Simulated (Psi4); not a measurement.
# C2H2 (acetylene), step by step

Wanted: a geometry optimisation (singlet C2H2, MP2/def2-SVPD), then the energy (doublet [C2H2]+, UMP2/def2-SVPD), then a geometry optimisation (doublet [C2H2]+, UMP2/def2-SVPD), then a single-point energy (doublet [C2H2]−, UMP2/def2-SVPD), then a structure relaxation (doublet [C2H2]−, UMP2/def2-SVPD) of C2H2. 

The results are computed with Psi4 1.11.

**Experimental background.**

NIST CCCBDB quotes, for the gas: adiabatic ionisation energy 11.4 eV.

The runs below are set against these values where they give the same quantity.

## (1) The structure to begin with

The species is C2H2 (4 atoms), meant as a singlet with charge 0. As SMILES, `C#C`. The coordinates come from a PBE0-D4/def2-TZVP relaxation. The run starts from this shape.

Bond lengths: C1–C2 1.197 Å, C1–H3 1.065 Å, C2–H4 1.065 Å. Angles: C1–C2–H4 180.0°, C2–C1–H3 180.0°.

## (2) A geometry optimisation at MP2/def2-SVPD (density fitting, density fitting for correlation) (run 1)

c2h2.py reads:

```python
import psi4

psi4.set_memory(1600000000)
psi4.set_num_threads(1)
psi4.set_output_file('psi4.out', False)

mol = psi4.geometry("""
0 1
C      0.155500    -0.542100     0.200400
C     -0.155500     0.542100    -0.200400
H      0.432200    -1.506500     0.556900
H     -0.432200     1.506500    -0.556900
symmetry c1
""")

psi4.set_options({
    'basis': 'def2-SVPD',
    'reference': 'rhf',
    'num_frozen_docc': 2,
})

e_tot = psi4.optimize('mp2', molecule=mol)
print(f'total energy {e_tot:.8f} hartree = {e_tot * 27.211386:.5f} eV')
print(mol.to_string(dtype='xyz', units='Angstrom'))
for k, v in sorted(psi4.core.scalar_variables().items()):
    print(f'{k:45s} {v:18.10f}')
```

The run is started by

```sh
$ python c2h2.py
```

psi4.out:

```text
Psi4 1.11 release

gradient() will perform analytic gradient computation.
    SCF Algorithm Type (re)set to DF.

   => Loading Basis Set <=

    Name: DEF2-SVPD
    Role: ORBITAL
    Keyword: BASIS

         ---------------------------------------------------------
                                   SCF
                              RHF Reference
                        1 Threads,   1525 MiB Core
         ---------------------------------------------------------

  ==> Geometry <==

    Molecular point group: c1
    Full point group: S2

    Geometry (in Angstrom), charge = 0, multiplicity = 1:

       Center              X                  Y                   Z               Mass
    ------------   -----------------  -----------------  -----------------  -----------------
         C           -0.000000000000    -0.598508830344    -0.000000000000    12.000000000000
         C            0.000000000000     0.598508830344     0.000000000000    12.000000000000
         H            0.000061830453    -1.663272886763    -0.000018297148     1.007825032230
         H           -0.000061830453     1.663272886763     0.000018297148     1.007825032230

  Running in c1 symmetry.

  Rotational constants: A = 3316188052.41457  B =      1.18939  C =      1.18939 [cm^-1]
  Rotational constants: A = 99416816742359.65625  B =  35656.97404  C =  35656.97403 [MHz]
  Nuclear repulsion =   24.845404811350292

  Charge       = 0
  Multiplicity = 1
  Electrons    = 14
  Nalpha       = 7
  Nbeta        = 7

  ==> Algorithm <==

  SCF Algorithm Type is DF.
  DIIS enabled.
  MOM disabled.
  Fractional occupation disabled.
  Guess Type is SAD.
  Energy threshold   = 1.00e-10
  Density threshold  = 1.00e-10
  Integral threshold = 1.00e-12

  ==> Primary Basis <==

  Basis Set: DEF2-SVPD
    Blend: DEF2-SVPD
    Number of shells: 24
    Number of basis functions: 56
    Number of Cartesian functions: 60
    Spherical Harmonics?: true
    Max angular momentum: 2

   => Loading Basis Set <=

    Name: (DEF2-SVPD AUX)
    Role: JKFIT
    Keyword: DF_BASIS_SCF

  ==> Integral Setup <==

  DFHelper Memory: AOs need 0.005 GiB; user supplied 1.118 GiB.
  SCF_SUBTYPE=INCORE selected. In-core MEM_DF algorithm will be used.
  Using in-core AOs.

  ==> MemDFJK: Density-Fitted J/K Matrices <==

    J tasked:                   Yes
    K tasked:                   Yes
    wK tasked:                   No
    Memory [MiB]:              1144
    Algorithm:                 Core
    Schwarz Cutoff:           1E-12
    Mask sparsity (%):       0.0000
    Fitting Condition:        1E-10

   => Auxiliary Basis Set <=

  Basis Set: (DEF2-SVPD AUX)
    Blend: DEF2-UNIVERSAL-JKFIT
    Number of shells: 62
    Number of basis functions: 186
    Number of Cartesian functions: 218
    Spherical Harmonics?: true
    Max angular momentum: 4

  Minimum eigenvalue in the overlap matrix is 4.9311755389E-05.
  Reciprocal condition number of the overlap matrix is 7.8879940566E-06.
    Using symmetric orthogonalization.

  ==> Pre-Iterations <==

  SCF Guess: Superposition of Atomic Densities via on-the-fly atomic UHF (no occupation information).

   -------------------------
    Irrep   Nso     Nmo
   -------------------------
     A         56      56
   -------------------------
    Total      56      56
   -------------------------

  ==> Iterations <==

                           Total Energy        Delta E     RMS |[F,P]|

   @DF-RHF iter SAD:   -75.92663620758590   -7.59266e+01   0.00000e+00
   @DF-RHF iter   1:   -76.73012031053662   -8.03484e-01   4.23049e-03 ADIIS/DIIS
   @DF-RHF iter   2:   -76.76084252375577   -3.07222e-02   1.38513e-03 ADIIS/DIIS
   @DF-RHF iter   3:   -76.76409737431925   -3.25485e-03   1.91828e-04 ADIIS/DIIS
   @DF-RHF iter   4:   -76.76422726040182   -1.29886e-04   2.45009e-05 DIIS
   @DF-RHF iter   5:   -76.76422946583763   -2.20544e-06   4.02264e-06 DIIS
   @DF-RHF iter   6:   -76.76422952590731   -6.00697e-08   6.24467e-07 DIIS
   @DF-RHF iter   7:   -76.76422952749617   -1.58886e-09   9.53533e-08 DIIS
   @DF-RHF iter   8:   -76.76422952753825   -4.20783e-11   7.54629e-09 DIIS
   @DF-RHF iter   9:   -76.76422952753842   -1.70530e-13   7.52973e-10 DIIS
   @DF-RHF iter  10:   -76.76422952753845   -2.84217e-14   6.92405e-11 DIIS
  Energy and wave function converged.

  ==> Post-Iterations <==

    Orbital Energies [Eh]
    ---------------------

    Doubly Occupied:

       1A    -11.248861     2A    -11.244977     3A     -1.020375
       4A     -0.759348     5A     -0.681006     6A     -0.413979
       7A     -0.413979

    Virtual:

       8A      0.102297     9A      0.120913    10A      0.163497
      11A      0.163497    12A      0.210713    13A      0.265581
      14A      0.265581    15A      0.275552    16A      0.351720
[... 12 lines of this table left out ...]
      53A      3.244420    54A      3.244420    55A      3.686987
      56A      4.484824

    Final Occupation by Irrep:
              A
    DOCC [     7 ]
    NA   [     7 ]
    NB   [     7 ]

  @DF-RHF Final Energy:   -76.76422952753845

   => Energetics <=

    Nuclear Repulsion Energy =             24.8454048113502921
    One-Electron Energy =                -151.6542156799473275
    Two-Electron Energy =                  50.0445813410585956
    Total Energy =                        -76.7642295275384470

Computation Completed

Properties will be evaluated at   0.000000,   0.000000,   0.000000 [a0]

Properties computed using the SCF density matrix

 Multipole Moments:

[... 6 lines left out ...]
 Dipole Y            :          0.0000000            0.0000000            0.0000000
[... 64 lines left out ...]
  Reference energy  =  -76.764229527538447
[... 30 lines left out ...]
             Iter  Converged  Remaining    Residual
[... 30 lines left out ...]
	 Reference Energy          =     -76.7642295275384470 [Eh]
[... 1 line left out ...]
	 Same-Spin Energy          =      -0.0637979445548546 [Eh]
[... 1 line left out ...]
	 Correlation Energy        =      -0.2658717483847556 [Eh]
[... 6 lines left out ...]
	 SCS Same-Spin Energy      =      -0.0212659815182849 [Eh]
[... 1 line left out ...]
	 SCS Correlation Energy    =      -0.2637545461141660 [Eh]
[... 51 lines left out ...]
	                                 ==> Convergence Check <==
[... 6 lines left out ...]
	   Step    Total Energy     Delta E     Max Force     RMS Force      Max Disp      RMS Disp   ~
[... 101 lines left out ...]
                           Total Energy        Delta E     RMS |[F,P]|
[... 2 lines left out ...]
   @DF-RHF iter   1:   -76.76140276665380   -3.08822e-02   1.83775e-04 ADIIS/DIIS
[... 1 line left out ...]
   @DF-RHF iter   3:   -76.76146646987651   -5.35142e-06   6.28874e-06 DIIS
[... 1 line left out ...]
   @DF-RHF iter   5:   -76.76146656476345   -3.12744e-09   1.46162e-07 DIIS
[... 1 line left out ...]
   @DF-RHF iter   7:   -76.76146656484504   -6.82121e-13   9.43342e-10 DIIS
[... 1 line left out ...]
  Energy and wave function converged.
[... 9 lines left out ...]
  @DF-RHF Final Energy:   -76.76146656484514
[... 4 lines left out ...]
    One-Electron Energy =                -150.7130601168197757
[... 1 line left out ...]
    Total Energy =                        -76.7614665648451364
[... 15 lines left out ...]
 Dipole Y            :         -0.0000000            0.0000000            0.0000000
[... 26 lines left out ...]
  Reference energy  =  -76.761466564845136
[... 12 lines left out ...]
    CGRSolver converged.
[... 15 lines left out ...]
	 Singles Energy            =      -0.0000000000000000 [Eh]
[... 1 line left out ...]
	 Opposite-Spin Energy      =      -0.2052940779719267 [Eh]
[... 1 line left out ...]
	 Total Energy              =     -77.0317240078696415 [Eh]
[... 6 lines left out ...]
	 SCS Opposite-Spin Energy  =      -0.2463528935663121 [Eh]
[... 1 line left out ...]
	 SCS Total Energy          =     -77.0294739134289728 [Eh]
[... 52 lines left out ...]
	Measures of convergence in internal coordinates in au.
[... 6 lines left out ...]
	  Convergence Criteria     1.00e-06 *    3.00e-04 *             o    1.20e-03 *             o
[... 70 lines left out ...]
   @DF-RHF iter   0:   -76.76250804963398   -7.67625e+01   3.66068e-05
[... 1 line left out ...]
   @DF-RHF iter   2:   -76.76155503550090   -2.90678e-08   1.47142e-06 DIIS
[... 1 line left out ...]
   @DF-RHF iter   4:   -76.76155503883946   -2.94591e-11   1.04846e-08 DIIS
[... 1 line left out ...]
   @DF-RHF iter   6:   -76.76155503883972    1.13687e-13   3.18420e-10 DIIS
[... 1 line left out ...]
  Energy and wave function converged.
[... 27 lines left out ...]
  @DF-RHF Final Energy:   -76.76155503883970
[... 4 lines left out ...]
    One-Electron Energy =                -150.7327772173509857
[... 1 line left out ...]
    Total Energy =                        -76.7615550388397025
[... 13 lines left out ...]
 L = 1.  Multiply by 2.5417464519 to convert [e a0] to [Debye]
 Dipole X            :         -0.0000000            0.0000000            0.0000000
 Dipole Y            :         -0.0000000           -0.0000000           -0.0000000
 Dipole Z            :          0.0000000           -0.0000000           -0.0000000
 Magnitude           :                                                    0.0000000

 ------------------------------------------------------------------------------------

	total time  =          1 seconds =       0.02 minutes

  //>>>>>>>>>>>>>>>>>>>>>>>>>>>>>>>>>>>//
  //               DFMP2               //
  //<<<<<<<<<<<<<<<<<<<<<<<<<<<<<<<<<<<//

  ==> Geometry <==

    Molecular point group: c1
    Full point group: D_inf_h

    Geometry (in Angstrom), charge = 0, multiplicity = 1:

       Center              X                  Y                   Z               Mass
    ------------   -----------------  -----------------  -----------------  -----------------
         C           -0.000000000000    -0.612757774100     0.000000000000    12.000000000000
         C           -0.000000000000     0.612757774187     0.000000000000    12.000000000000
         H            0.000036766475    -1.685676979617    -0.000010880103     1.007825032230
         H           -0.000036766475     1.685676978589     0.000010880103     1.007825032230

  Nuclear repulsion =   24.383106282295195
  Reference energy  =  -76.761555038839703

  => Iterations <=

             Iter  Converged  Remaining    Residual
  CGR           1          0          1   6.508E-02
  CGR           2          0          1   1.077E-02
  CGR           3          0          1   1.726E-03
  CGR           4          0          1   2.764E-04
  CGR           5          0          1   2.235E-05
  CGR           6          0          1   3.041E-06
  CGR           7          1          0   2.004E-07

    CGRSolver converged.

   => Auxiliary Basis Set <=

  Basis Set: (DEF2-SVPD AUX)
    Blend: DEF2-UNIVERSAL-JKFIT
    Number of shells: 62
    Number of basis functions: 186
    Number of Cartesian functions: 218
    Spherical Harmonics?: true
    Max angular momentum: 4

	-----------------------------------------------------------
	 ==================> DF-MP2 Energies <====================
	-----------------------------------------------------------
	 Reference Energy          =     -76.7615550388397025 [Eh]
	 Singles Energy            =      -0.0000000000000000 [Eh]
	 Same-Spin Energy          =      -0.0649407875646793 [Eh]
	 Opposite-Spin Energy      =      -0.2052289782223308 [Eh]
	 Correlation Energy        =      -0.2701697657870101 [Eh]
	 Total Energy              =     -77.0317248046267196 [Eh]
	-----------------------------------------------------------
	 ================> DF-SCS-MP2 Energies <==================
	-----------------------------------------------------------
	 SCS Same-Spin Scale       =       0.3333333333333333 [-]
	 SCS Opposite-Spin Scale   =       1.2000000000000000 [-]
	 SCS Same-Spin Energy      =      -0.0216469291882264 [Eh]
	 SCS Opposite-Spin Energy  =      -0.2462747738667969 [Eh]
	 SCS Correlation Energy    =      -0.2679217030550234 [Eh]
	 SCS Total Energy          =     -77.0294767418947259 [Eh]
	-----------------------------------------------------------

  -Total Gradient:
     Atom            X                  Y                   Z
    ------   -----------------  -----------------  -----------------
       1       -0.000001581950    -0.000113602054     0.000000468138
       2        0.000001581950     0.000113603486    -0.000000468138
       3        0.000000574682     0.000012532954    -0.000000170063
       4       -0.000000574682    -0.000012534386     0.000000170063

	total time  =          0 seconds =       0.00 minutes

    			-----------------------------------------

    			 OPTKING 3.0: for geometry optimizations

    			        with contributions from

    			-----------------------------------------

	                            ===> Fragment 1 <==

	 Z (Atomic Numbers)          Masses                          Geom
	       6.000000            12.000000         -0.00000000 -1.15794437  0.00000000
	       6.000000            12.000000         -0.00000000  1.15794437  0.00000000
	       1.000000             1.007825          0.00006948 -3.18546783 -0.00002056
	       1.000000             1.007825         -0.00006948  3.18546783  0.00002056

	 - Coordinate -           - BOHR/RAD -       - ANG/DEG -
	 R(1,2)           =         2.315889           1.225516
	 R(1,3)           =         2.027523           1.072919
	 R(2,4)           =         2.027523           1.072919
	 L(1,2,4)         =         3.141557         179.997952
	 l(1,2,4)         =         3.141593         180.000000
	 L(2,1,3)         =         3.141557         179.997952
	 l(2,1,3)         =         3.141593         180.000000

	        --- Internal Coordinate Step in ANG or DEG, aJ/ANG or AJ/DEG ---
	-------------------------------------------------------------------------------
	           Coordinate      Previous         Force          Change          New
	           ----------      --------        ------          ------        ------
	               R(1,2)       1.22552       -0.00083       -0.00005       1.22547
	               R(1,3)       1.07292        0.00010        0.00002       1.07294
	               R(2,4)       1.07292        0.00010        0.00002       1.07294
	             L(1,2,4)     179.99795        0.00000        0.00043     179.99838
	             l(1,2,4)     180.00000        0.00000        0.00000     180.00000
	             L(2,1,3)     179.99795        0.00000        0.00043     179.99838
	             l(2,1,3)     180.00000       -0.00000       -0.00000     180.00000
	-------------------------------------------------------------------------------

	                                 ==> Convergence Check <==

	Measures of convergence in internal coordinates in au.

	Criteria marked as inactive (o), active & met (*), and active & unmet ( ).

	----------------------------------------------------------------------------------------------
	   Step    Total Energy     Delta E     Max Force     RMS Force      Max Disp      RMS Disp
	----------------------------------------------------------------------------------------------
	  Convergence Criteria     1.00e-06 *    3.00e-04 *             o    1.20e-03 *             o
	----------------------------------------------------------------------------------------------
	     3     -77.03172480   -7.97e-07 *    1.01e-04 *    3.88e-05 o    9.31e-05 *    3.94e-05 o  ~
	----------------------------------------------------------------------------------------------

Next Geometry in Ang
	Fragment 1 (Ang)

	    C   0.0000024777  -0.6127331514  -0.0000007332
	    C  -0.0000024777   0.6127331505   0.0000007332
	    H   0.0000358657  -1.6856695186  -0.0000106135
	    H  -0.0000358657   1.6856695186   0.0000106135

    Final optimized geometry and variables:
    Molecular point group: c1
    Full point group: D_inf_h

    Geometry (in Angstrom), charge = 0, multiplicity = 1:

    C           -0.000000000000    -0.612757774100     0.000000000000
    C           -0.000000000000     0.612757774187     0.000000000000
    H            0.000036766475    -1.685676979617    -0.000010880103
    H           -0.000036766475     1.685676978589     0.000010880103

[set-up sections that repeat, and orbital energies of the middle runs, are left out above]
```

The script printed:

```text
Optimizer: Optimization complete!
total energy -77.03172480 hartree = -2096.14000 eV
4
0 1 C2H2
C                     0.000000000000    -0.612757774100     0.000000000000
C                     0.000000000000     0.612757774187     0.000000000000
H                     0.000036766475    -1.685676979617    -0.000010880103
H                    -0.000036766475     1.685676978589     0.000010880103

CURRENT CORRELATION ENERGY                         -0.2701697658
CURRENT ENERGY                                    -77.0317248046
CURRENT REFERENCE ENERGY                          -76.7615550388
CUSTOM SCS-MP2 CORRELATION ENERGY                  -0.2679217031
CUSTOM SCS-MP2 TOTAL ENERGY                       -77.0294767419
DD SOLVATION ENERGY                                 0.0000000000
HF KINETIC ENERGY                                  76.1097341255
HF POTENTIAL ENERGY                              -152.8712891643
HF TOTAL ENERGY                                   -76.7615550388
HF VIRIAL RATIO                                     2.0085642253
MP2 CORRELATION ENERGY                             -0.2701697658
MP2 DOUBLES ENERGY                                 -0.2701697658
MP2 OPPOSITE-SPIN CORRELATION ENERGY               -0.2052289782
MP2 SAME-SPIN CORRELATION ENERGY                   -0.0649407876
MP2 SINGLES ENERGY                                 -0.0000000000
MP2 TOTAL ENERGY                                  -77.0317248046
NUCLEAR REPULSION ENERGY                           24.3831062823
ONE-ELECTRON ENERGY                              -150.7327772174
OPTIMIZATION ITERATIONS                             3.0000000000
PCM POLARIZATION ENERGY                             0.0000000000
PE ENERGY                                           0.0000000000
SCF ITERATION ENERGY                              -76.7615550388
SCF ITERATIONS                                      7.0000000000
SCF TOTAL ENERGY                                  -76.7615550388
SCS-MP2 CORRELATION ENERGY                         -0.2679217031
SCS-MP2 TOTAL ENERGY                              -77.0294767419
TWO-ELECTRON ENERGY                                49.5881158962
```

Run time: 2.4 s. Hardware: 1 thread of Intel Xeon 6975P-C (Granite Rapids), shared host; peak memory 0.22 GiB.

The path in brief:

```tsv
step	energy from the first frame kept (eV)	largest force (eV/Å)
0	0.0000	2.6923
1	-0.0442	0.0422
2	-0.0442	0.0058
```

After the run. Bond lengths: C1–C2 1.226 Å, C1–H3 1.073 Å, C2–H4 1.073 Å. Angles: C1–C2–H4 180.0°, C2–C1–H3 180.0°.

## (3) The doublet cation: a single-point energy at UMP2/def2-SVPD (density fitting, density fitting for correlation) (run 2)

calc.dat reads:

```
memory 1600 MB

molecule molecule1 {
  1 2
  C      0.159202    -0.555006     0.205171
  C     -0.159202     0.555006    -0.205171
  H      0.437996    -1.526797     0.564409
  H     -0.437996     1.526797    -0.564409
  symmetry c1
}

set globals {
  reference uhf
  num_frozen_docc 2
}

E, wfn = energy('mp2/def2-SVPD', return_wfn=True)
```

The run is started by

```sh
$ psi4 calc.dat calc.out -n 1
```

calc.out, shortened:

```text
[...]
  Running in c1 symmetry.
[...]
  Nuclear repulsion =   24.383106082824352
[...]
  Multiplicity = 2
[...]
  Nalpha       = 7
  Nbeta        = 6
[...]
    Number of basis functions: 56
[...]
   @DF-UHF iter   1:   -76.37477969995744   -4.93824e-01   3.18489e-03 DIIS/ADIIS
[...]
   @DF-UHF iter  10:   -76.40163792055250   -5.96856e-13   2.43393e-09 DIIS
[...]
   @S^2 Observed:                7.541170034E-01
[...]
  @DF-UHF Final Energy:   -76.40163792055250
   => Energetics <=
    Nuclear Repulsion Energy =             24.3831060828243515
    One-Electron Energy =                -145.7657118197237480
    Two-Electron Energy =                  44.9809678163468902
    Total Energy =                        -76.4016379205525027
  UHF NO Occupations:
  HONO-2 :    5  A 1.9991651
  HONO-1 :    6  A 1.9989460
[...]
```

It took 1.2 s on 1 thread of Intel Xeon 6975P-C (Granite Rapids), shared host; peak memory 0.19 GiB.

[end of part 1 of 3]
